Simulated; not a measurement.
# AlH4+ (singlet): SPW92, PBE, revPBE over a scan of the distance H2–H3, cc-pVDZ, part 2 of 3

Gaussian basis; cc-pVDZ, all electrons in the functionals.

## 13. PBE, 0.607 Å

Input file in.yaml:

```yaml
crystal:
  periodic: [false, false, false]
  atoms:
    - {symbol: Al, position_ang: [0.000000, 0.005284, -0.118619]}
    - {symbol: H, position_ang: [0.000000, -0.379509, 1.922431]}
    - {symbol: H, position_ang: [0.000000, 0.227491, 1.922431]}
    - {symbol: H, position_ang: [-0.000002, 1.542219, -0.334770]}
    - {symbol: H, position_ang: [0.000002, -1.531651, -0.334771]}
basis:
  gaussian: {orbitals: cc-pVDZ}
total_charge: 1
hamiltonian: {xc: {name: PBE}}
output: {orbitals: {seedname: orbitals}}
```

On the command line:

```console
dft run in.yaml --threads 1 --pin off --events-out ev --progress --plain --max-ram 2393MiB
```

Log (excerpt; [...] marks lines left out):

```text
Functional definition: PBE
  name "PBE"
  cite "Perdew, Burke & Ernzerhof, Phys. Rev. Lett. 77, 3865 (1996) doi:10.1103/PhysRevLett.77.3865"
  parent pbe
[...]
485 factors; their error is unknown
[...]
mean field -6647.62468982 eV, -244.2957014292 hartree, gradient 6.9e-5 eV, S^2 0.000000; 0 other end points of the search recorded, 0 dependent functions left out
reference -6647.62472774 eV, -244.2957028224 hartree; 8, 8 occupied and 30, 30 virtual orbitals, 485 factors
Total energy: -6647.62472774 eV, -244.2957028224 hartree
```

Wall time 0.42 s (1 thread of Arm Neoverse V1, shared host).

## 14. PBE, 0.693 Å

Input file in.yaml:

```yaml
crystal:
  periodic: [false, false, false]
  atoms:
    - {symbol: Al, position_ang: [0.000000, 0.002489, -0.118619]}
    - {symbol: H, position_ang: [0.000000, -0.382304, 1.922431]}
    - {symbol: H, position_ang: [0.000000, 0.310696, 1.922431]}
    - {symbol: H, position_ang: [-0.000002, 1.539424, -0.334770]}
    - {symbol: H, position_ang: [0.000002, -1.534446, -0.334771]}
basis:
  gaussian: {orbitals: cc-pVDZ}
total_charge: 1
hamiltonian: {xc: {name: PBE}}
output: {orbitals: {seedname: orbitals}}
```

Same command.

Log (excerpt; [...] marks lines left out):

```text
Functional definition: PBE
  name "PBE"
  cite "Perdew, Burke & Ernzerhof, Phys. Rev. Lett. 77, 3865 (1996) doi:10.1103/PhysRevLett.77.3865"
  parent pbe
[...]
485 factors; their error is unknown
[...]
mean field -6648.20644547 eV, -244.3170805547 hartree, gradient 8.0e-6 eV, S^2 0.000000; 0 other end points of the search recorded, 0 dependent functions left out
reference -6648.20648305 eV, -244.3170819360 hartree; 8, 8 occupied and 30, 30 virtual orbitals, 485 factors
Total energy: -6648.20648305 eV, -244.3170819360 hartree
```

Run time: 0.45 s. Hardware: 1 thread of Arm Neoverse V1, shared host.

## 15. PBE, 0.770 Å

Input file in.yaml:

```yaml
crystal:
  periodic: [false, false, false]
  atoms:
    - {symbol: Al, position_ang: [0.000000, 0.000000, -0.118619]}
    - {symbol: H, position_ang: [0.000000, -0.384792, 1.922431]}
    - {symbol: H, position_ang: [0.000000, 0.384794, 1.922430]}
    - {symbol: H, position_ang: [0.000000, 1.536935, -0.334772]}
    - {symbol: H, position_ang: [0.000000, -1.536935, -0.334770]}
basis:
  gaussian: {orbitals: cc-pVDZ}
total_charge: 1
hamiltonian: {xc: {name: PBE}}
output: {orbitals: {seedname: orbitals}}
```

Launched as before.

Log (excerpt; [...] marks lines left out):

```text
Functional definition: PBE
  name "PBE"
  cite "Perdew, Burke & Ernzerhof, Phys. Rev. Lett. 77, 3865 (1996) doi:10.1103/PhysRevLett.77.3865"
  parent pbe
[...]
485 factors; their error is unknown
[...]
mean field -6648.37310817 eV, -244.3232052960 hartree, gradient 1.4e-5 eV, S^2 0.000000; 0 other end points of the search recorded, 0 dependent functions left out
reference -6648.37314552 eV, -244.3232066688 hartree; 8, 8 occupied and 30, 30 virtual orbitals, 485 factors
Total energy: -6648.37314552 eV, -244.3232066688 hartree
```

Run time: 0.45 s. Hardware: 1 thread of Arm Neoverse V1, shared host.

## 16. PBE, 0.826 Å

Input file in.yaml:

```yaml
crystal:
  periodic: [false, false, false]
  atoms:
    - {symbol: Al, position_ang: [0.000000, -0.001833, -0.118619]}
    - {symbol: H, position_ang: [0.000001, -0.386626, 1.922431]}
    - {symbol: H, position_ang: [-0.000001, 0.439374, 1.922431]}
    - {symbol: H, position_ang: [-0.000002, 1.535102, -0.334770]}
    - {symbol: H, position_ang: [0.000002, -1.538768, -0.334771]}
basis:
  gaussian: {orbitals: cc-pVDZ}
total_charge: 1
hamiltonian: {xc: {name: PBE}}
output: {orbitals: {seedname: orbitals}}
```

Launched as before.

Log (excerpt; [...] marks lines left out):

```text
Functional definition: PBE
  name "PBE"
  cite "Perdew, Burke & Ernzerhof, Phys. Rev. Lett. 77, 3865 (1996) doi:10.1103/PhysRevLett.77.3865"
  parent pbe
[...]
485 factors; their error is unknown
[...]
mean field -6648.36269082 eV, -244.3228224654 hartree, gradient 1.0e-5 eV, S^2 0.000000; 0 other end points of the search recorded, 0 dependent functions left out
reference -6648.36272805 eV, -244.3228238338 hartree; 8, 8 occupied and 30, 30 virtual orbitals, 485 factors
Total energy: -6648.36272805 eV, -244.3228238338 hartree
```

Wall time 0.45 s (1 thread of Arm Neoverse V1, shared host).

From 0.770 Å: +0.010 eV.

## 17. PBE, 0.949 Å

Input file in.yaml:

```yaml
crystal:
  periodic: [false, false, false]
  atoms:
    - {symbol: Al, position_ang: [0.000000, -0.005831, -0.118619]}
    - {symbol: H, position_ang: [0.000001, -0.390624, 1.922431]}
    - {symbol: H, position_ang: [-0.000001, 0.558376, 1.922431]}
    - {symbol: H, position_ang: [-0.000002, 1.531104, -0.334770]}
    - {symbol: H, position_ang: [0.000002, -1.542766, -0.334771]}
basis:
  gaussian: {orbitals: cc-pVDZ}
total_charge: 1
hamiltonian: {xc: {name: PBE}}
output: {orbitals: {seedname: orbitals}}
```

Same command.

Log (excerpt; [...] marks lines left out):

```text
Functional definition: PBE
  name "PBE"
  cite "Perdew, Burke & Ernzerhof, Phys. Rev. Lett. 77, 3865 (1996) doi:10.1103/PhysRevLett.77.3865"
  parent pbe
[...]
485 factors; their error is unknown
[...]
mean field -6648.10801587 eV, -244.3134633339 hartree, gradient 4.3e-5 eV, S^2 0.000000; 0 other end points of the search recorded, 0 dependent functions left out
reference -6648.10805281 eV, -244.3134646912 hartree; 8, 8 occupied and 30, 30 virtual orbitals, 485 factors
Total energy: -6648.10805281 eV, -244.3134646912 hartree
```

Wall time 0.45 s (1 thread of Arm Neoverse V1, shared host).

From 0.770 Å: +0.265 eV.

## 18. PBE, 1.053 Å

Input file in.yaml:

```yaml
crystal:
  periodic: [false, false, false]
  atoms:
    - {symbol: Al, position_ang: [0.000000, -0.009211, -0.118619]}
    - {symbol: H, position_ang: [0.000001, -0.394004, 1.922431]}
    - {symbol: H, position_ang: [-0.000001, 0.658996, 1.922431]}
    - {symbol: H, position_ang: [-0.000002, 1.527724, -0.334770]}
    - {symbol: H, position_ang: [0.000002, -1.546146, -0.334771]}
basis:
  gaussian: {orbitals: cc-pVDZ}
total_charge: 1
hamiltonian: {xc: {name: PBE}}
output: {orbitals: {seedname: orbitals}}
```

Launched as before.

Log (excerpt; [...] marks lines left out):

```text
Functional definition: PBE
  name "PBE"
  cite "Perdew, Burke & Ernzerhof, Phys. Rev. Lett. 77, 3865 (1996) doi:10.1103/PhysRevLett.77.3865"
  parent pbe
[...]
485 factors; their error is unknown
[...]
mean field -6647.75851758 eV, -244.3006195085 hartree, gradient 5.1e-5 eV, S^2 0.000000; 0 other end points of the search recorded, 0 dependent functions left out
reference -6647.75855436 eV, -244.3006208601 hartree; 8, 8 occupied and 30, 30 virtual orbitals, 485 factors
Total energy: -6647.75855436 eV, -244.3006208601 hartree
```

It took 0.48 s on 1 thread of Arm Neoverse V1, shared host.

From 0.770 Å: +0.615 eV.

## 19. PBE, 1.226 Å

Input file in.yaml:

```yaml
crystal:
  periodic: [false, false, false]
  atoms:
    - {symbol: Al, position_ang: [0.000000, -0.014834, -0.118619]}
    - {symbol: H, position_ang: [0.000001, -0.399627, 1.922431]}
    - {symbol: H, position_ang: [-0.000001, 0.826373, 1.922431]}
    - {symbol: H, position_ang: [-0.000002, 1.522101, -0.334770]}
    - {symbol: H, position_ang: [0.000002, -1.551769, -0.334771]}
basis:
  gaussian: {orbitals: cc-pVDZ}
total_charge: 1
hamiltonian: {xc: {name: PBE}}
output: {orbitals: {seedname: orbitals}}
```

The command is unchanged.

Log (excerpt; [...] marks lines left out):

```text
Functional definition: PBE
  name "PBE"
  cite "Perdew, Burke & Ernzerhof, Phys. Rev. Lett. 77, 3865 (1996) doi:10.1103/PhysRevLett.77.3865"
  parent pbe
[...]
485 factors; their error is unknown
[...]
mean field -6647.08374734 eV, -244.2758221594 hartree, gradient 1.6e-5 eV, S^2 0.000000; 0 other end points of the search recorded, 0 dependent functions left out
reference -6647.08378403 eV, -244.2758235080 hartree; 8, 8 occupied and 30, 30 virtual orbitals, 485 factors
Total energy: -6647.08378403 eV, -244.2758235080 hartree
```

Run time: 0.51 s. Hardware: 1 thread of Arm Neoverse V1, shared host.

From 0.770 Å: +1.289 eV.

## 20. PBE, 1.396 Å

Input file in.yaml:

```yaml
crystal:
  periodic: [false, false, false]
  atoms:
    - {symbol: Al, position_ang: [0.000000, -0.020359, -0.118619]}
    - {symbol: H, position_ang: [0.000001, -0.405152, 1.922431]}
    - {symbol: H, position_ang: [-0.000001, 0.990848, 1.922431]}
    - {symbol: H, position_ang: [-0.000002, 1.516576, -0.334770]}
    - {symbol: H, position_ang: [0.000002, -1.557294, -0.334771]}
basis:
  gaussian: {orbitals: cc-pVDZ}
total_charge: 1
magnetization: {spin_polarized: true, initial_magnetization: 0}
hamiltonian: {xc: {name: PBE}}
output: {orbitals: {seedname: orbitals}}
```

Same command.

Log (excerpt; [...] marks lines left out):

```text
Functional definition: PBE
  name "PBE"
  cite "Perdew, Burke & Ernzerhof, Phys. Rev. Lett. 77, 3865 (1996) doi:10.1103/PhysRevLett.77.3865"
  parent pbe
[...]
485 factors; their error is unknown
[...]
mean field -6646.41872182 eV, -244.2513829225 hartree, gradient 1.6e-5 eV, S^2 0.000000; 0 other end points of the search recorded, 0 dependent functions left out
reference -6646.41875913 eV, -244.2513842935 hartree; 8, 8 occupied and 30, 30 virtual orbitals, 485 factors
Total energy: -6646.41875913 eV, -244.2513842935 hartree
```

Run time: 0.84 s. Hardware: 1 thread of Arm Neoverse V1, shared host.

From the report: ⟨S²⟩ of the determinant 0.000 (pure singlet: 0.00).

From 0.770 Å: +1.954 eV.

## 21. PBE, 1.651 Å

Input file in.yaml:

```yaml
crystal:
  periodic: [false, false, false]
  atoms:
    - {symbol: Al, position_ang: [0.000000, -0.028646, -0.118619]}
    - {symbol: H, position_ang: [0.000001, -0.413439, 1.922431]}
    - {symbol: H, position_ang: [-0.000001, 1.237561, 1.922431]}
    - {symbol: H, position_ang: [-0.000002, 1.508289, -0.334770]}
    - {symbol: H, position_ang: [0.000002, -1.565581, -0.334771]}
basis:
  gaussian: {orbitals: cc-pVDZ}
total_charge: 1
magnetization: {spin_polarized: true, initial_magnetization: 0}
hamiltonian: {xc: {name: PBE}}
output: {orbitals: {seedname: orbitals}}
```

The command is unchanged.

Log (excerpt; [...] marks lines left out):

```text
Functional definition: PBE
  name "PBE"
  cite "Perdew, Burke & Ernzerhof, Phys. Rev. Lett. 77, 3865 (1996) doi:10.1103/PhysRevLett.77.3865"
  parent pbe
[...]
485 factors; their error is unknown
[...]
mean field -6645.51942101 eV, -244.2183342274 hartree, gradient 8.0e-6 eV, S^2 0.000000; 1 other end points of the search recorded, 0 dependent functions left out
reference -6645.51945874 eV, -244.2183356139 hartree; 8, 8 occupied and 30, 30 virtual orbitals, 485 factors
Total energy: -6645.51945874 eV, -244.2183356139 hartree
```

Run time: 0.96 s. Hardware: 1 thread of Arm Neoverse V1, shared host.

From the report: ⟨S²⟩ of the determinant 0.000 (pure singlet: 0.00).

From 0.770 Å: +2.854 eV.

## 22. PBE, 2.068 Å

Input file in.yaml:

```yaml
crystal:
  periodic: [false, false, false]
  atoms:
    - {symbol: Al, position_ang: [0.000000, -0.042199, -0.118619]}
    - {symbol: H, position_ang: [0.000001, -0.426992, 1.922431]}
    - {symbol: H, position_ang: [-0.000001, 1.641008, 1.922431]}
    - {symbol: H, position_ang: [-0.000001, 1.494736, -0.334770]}
    - {symbol: H, position_ang: [0.000001, -1.579134, -0.334771]}
basis:
  gaussian: {orbitals: cc-pVDZ}
total_charge: 1
magnetization: {spin_polarized: true, initial_magnetization: 0}
hamiltonian: {xc: {name: PBE}}
output: {orbitals: {seedname: orbitals}}
```

The command is unchanged.

Log (excerpt; [...] marks lines left out):

```text
Functional definition: PBE
  name "PBE"
  cite "Perdew, Burke & Ernzerhof, Phys. Rev. Lett. 77, 3865 (1996) doi:10.1103/PhysRevLett.77.3865"
  parent pbe
[...]
485 factors; their error is unknown
[...]
mean field -6644.51781157 eV, -244.1815257592 hartree, gradient 1.0e-5 eV, S^2 0.493440; 2 other end points of the search recorded, 0 dependent functions left out
reference -6644.51785077 eV, -244.1815271999 hartree; 8, 8 occupied and 30, 30 virtual orbitals, 485 factors
Total energy: -6644.51785077 eV, -244.1815271999 hartree
```

Wall time 2.1 s (1 thread of Arm Neoverse V1, shared host).

From the report: ⟨S²⟩ of the determinant 0.493 (pure singlet: 0.00).

From 0.770 Å: +3.855 eV.

## 23. PBE, 2.596 Å

Input file in.yaml:

```yaml
crystal:
  periodic: [false, false, false]
  atoms:
    - {symbol: Al, position_ang: [0.000000, -0.059359, -0.118619]}
    - {symbol: H, position_ang: [0.000001, -0.444152, 1.922431]}
    - {symbol: H, position_ang: [-0.000001, 2.151848, 1.922431]}
    - {symbol: H, position_ang: [-0.000001, 1.477576, -0.334770]}
    - {symbol: H, position_ang: [0.000001, -1.596294, -0.334771]}
basis:
  gaussian: {orbitals: cc-pVDZ}
total_charge: 1
magnetization: {spin_polarized: true, initial_magnetization: 0}
hamiltonian: {xc: {name: PBE}}
output: {orbitals: {seedname: orbitals}}
```

The command is unchanged.

Log (excerpt; [...] marks lines left out):

```text
Functional definition: PBE
  name "PBE"
  cite "Perdew, Burke & Ernzerhof, Phys. Rev. Lett. 77, 3865 (1996) doi:10.1103/PhysRevLett.77.3865"
  parent pbe
[...]
485 factors; their error is unknown
[...]
mean field -6644.09889675 eV, -244.1661309236 hartree, gradient 8.1e-6 eV, S^2 0.804999; 3 other end points of the search recorded, 0 dependent functions left out
reference -6644.09893745 eV, -244.1661324194 hartree; 8, 8 occupied and 30, 30 virtual orbitals, 485 factors
Total energy: -6644.09893745 eV, -244.1661324194 hartree
```

It took 2.5 s on 1 thread of Arm Neoverse V1, shared host.

From the report: ⟨S²⟩ of the determinant 0.805 (pure singlet: 0.00). The determinant is far from a pure spin state, so its energy mixes those of several spin states (harmless only where they are near-degenerate, as at dissociation).

From 0.770 Å: +4.274 eV.

## 24. revPBE, 0.607 Å

Input file in.yaml:

```yaml
crystal:
  periodic: [false, false, false]
  atoms:
    - {symbol: Al, position_ang: [0.000000, 0.005284, -0.118619]}
    - {symbol: H, position_ang: [0.000000, -0.379509, 1.922431]}
    - {symbol: H, position_ang: [0.000000, 0.227491, 1.922431]}
    - {symbol: H, position_ang: [-0.000002, 1.542219, -0.334770]}
    - {symbol: H, position_ang: [0.000002, -1.531651, -0.334771]}
basis:
  gaussian: {orbitals: cc-pVDZ}
total_charge: 1
hamiltonian: {xc: {name: revPBE}}
```

The command is unchanged.

Log (excerpt; [...] marks lines left out):

```text
Functional definition: revPBE
  name "revPBE"
  cite "Zhang & Yang, Phys. Rev. Lett. 80, 890 (1998) doi:10.1103/PhysRevLett.80.890"
  cite "Perdew, Burke & Ernzerhof, Phys. Rev. Lett. 77, 3865 (1996) doi:10.1103/PhysRevLett.77.3865"
[...]
485 factors; their error is unknown
[...]
mean field -6650.44175765 eV, -244.3992267622 hartree, gradient 5.3e-5 eV, S^2 0.000000; 0 other end points of the search recorded, 0 dependent functions left out
reference -6650.44180492 eV, -244.3992284994 hartree; 8, 8 occupied and 30, 30 virtual orbitals, 485 factors
Total energy: -6650.44180492 eV, -244.3992284994 hartree
```

Run time: 0.43 s. Hardware: 1 thread of Arm Neoverse V1, shared host.

## 25. revPBE, 0.693 Å

Input file in.yaml:

```yaml
crystal:
  periodic: [false, false, false]
  atoms:
    - {symbol: Al, position_ang: [0.000000, 0.002489, -0.118619]}
    - {symbol: H, position_ang: [0.000000, -0.382304, 1.922431]}
    - {symbol: H, position_ang: [0.000000, 0.310696, 1.922431]}
    - {symbol: H, position_ang: [-0.000002, 1.539424, -0.334770]}
    - {symbol: H, position_ang: [0.000002, -1.534446, -0.334771]}
basis:
  gaussian: {orbitals: cc-pVDZ}
total_charge: 1
hamiltonian: {xc: {name: revPBE}}
```

The command is unchanged.

Log (excerpt; [...] marks lines left out):

```text
Functional definition: revPBE
  name "revPBE"
  cite "Zhang & Yang, Phys. Rev. Lett. 80, 890 (1998) doi:10.1103/PhysRevLett.80.890"
  cite "Perdew, Burke & Ernzerhof, Phys. Rev. Lett. 77, 3865 (1996) doi:10.1103/PhysRevLett.77.3865"
[...]
485 factors; their error is unknown
[...]
mean field -6651.01122776 eV, -244.4201544027 hartree, gradient 7.5e-5 eV, S^2 0.000000; 0 other end points of the search recorded, 0 dependent functions left out
reference -6651.01127466 eV, -244.4201561263 hartree; 8, 8 occupied and 30, 30 virtual orbitals, 485 factors
Total energy: -6651.01127466 eV, -244.4201561263 hartree
```

Run time: 0.42 s. Hardware: 1 thread of Arm Neoverse V1, shared host.

(Part 2 of 3 ends here.)
